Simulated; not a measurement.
We consider chalcopyrite AgGaSe2, described by PBEsol (plane waves, PAW).

Run with plane-wave cutoff 520 eV, 8×8×8 k mesh, Fermi–Dirac smearing 0.01 eV, no spin polarisation, scalar-relativistic PAW data made under PBE.

Properties against volume:

Shape and atoms are relaxed at each volume.

```json
[
 {"V (Å³/atom)": "23.319", "P (GPa)": "2.71", "direct gap at Γ (eV)": "0.341", "c (Å)": "10.901", "a (Å)": "5.850"},
 {"V (Å³/atom)": "23.805", "P (GPa)": "1.28", "direct gap at Γ (eV)": "0.283", "c (Å)": "11.015", "a (Å)": "5.880"},
 {"V (Å³/atom)": "24.291", "P (GPa)": "0.00", "direct gap at Γ (eV)": "0.229", "c (Å)": "11.104", "a (Å)": "5.916"},
 {"V (Å³/atom)": "24.777", "P (GPa)": "-1.14", "direct gap at Γ (eV)": "0.178", "c (Å)": "11.191", "a (Å)": "5.952"},
 {"V (Å³/atom)": "25.263", "P (GPa)": "-2.15", "direct gap at Γ (eV)": "0.132", "c (Å)": "11.277", "a (Å)": "5.987"}
]
```

A straight line through the gaps at Γ against ln V gives a volume deformation potential dE_g(Γ)/d ln V of -2.6 eV: the gap at Γ widens under compression.

Measured, for comparison: band gap 1.83 eV (temperature not stated, not corrected to a static lattice, direct or pseudo-direct at Γ; as tabulated in Ghosh et al. (2024), arXiv:2401.16805).

Note: the bulk modulus comes from volumes at which shape and atoms were relaxed.

Spin–orbit coupling is not included.
